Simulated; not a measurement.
## Ba: computed property card

Ba:
```yaml
crystal:
  lattice:
    - [-2.37562, 2.37562, 2.37562]
    - [2.37562, -2.37562, 2.37562]
    - [2.37562, 2.37562, -2.37562]
  atoms:
    - { symbol: Ba, position: [0.00000, 0.00000, 0.00000] }
```

Space group Im-3m (No. 229), bcc (W type); conventional cell a = 4.7512 Å, b = 4.7512 Å, c = 4.7512 Å, α = 90.00°, β = 90.00°, γ = 90.00°.

Method: the unnamed program at the LDA level (PAW). The cell and atoms are relaxed at this level. Other levels are named where they apply.

Cell and energy:

```yaml
volume_per_atom: 53.63 Å³
density: 4.25 g/cm³
```

Electronic structure:

```yaml
electronic_character: metallic (no gap)
Density of states at the Fermi level: 1.2 states/eV per atom (mean over ±0.08 eV)
```

Mechanics:

```yaml
Bulk modulus (Birch–Murnaghan fit): 10.3 GPa
Pressure derivative B′: 2.9
Elastic constants (relaxed ions, GPa): C11 = 13.9, C12 = 8.4, C44 = 12.0
mechanical_stability: stable (all eigenvalues of C positive)
hill_bulk_and_shear_moduli: 10.2 and 6.7 GPa
Young's modulus: 16.6 GPa
Poisson's ratio: 0.23
debye_temperature_from_the_elastic_constants: 110 K
```

Measured values beside these (the calculation is for a static lattice, so differences also hold thermal and zero-point effects unless the basis says static lattice):

| quantity | measured | LDA | basis and source |
|---|---|---|---|
| a (Å) | 4.995 | 4.751 | static lattice; 0 K; as given in Gábor I. Csonka, John P. Perdew, Adrienn Ruzsinszky et al., Physical Review B (2009), arXiv:0903.4037 |
| B₀ (GPa) | 9.3 | 10.3 | static lattice; 0 K; corrected for temperature and zero-point phonon effects; as given in H. Levämäki, M. P. J. Punkkinen, K. Kokko et al., Physical Review B (2014), arXiv:1402.3671 |

Symmetry was held in the LDA relaxation. The volume lies 14 % below the measured one (static lattice; 0 K; as given in Gábor I. Csonka, John P. Perdew, Adrienn Ruzsinszky et al., Physical Review B (2009), arXiv:0903.4037). As this level gives no gap, shear constants depend on the k-mesh and smearing (Fermi–Dirac, 0.1 eV here). Scalar-relativistic: spin–orbit coupling is off unless named, which matters more the heavier the elements.

Potentials: the earlier of the program's two PAW sets. The files were generated under PBE; for other functionals the program regenerates the frozen cores, and for LDA and PBEsol the local potential too.
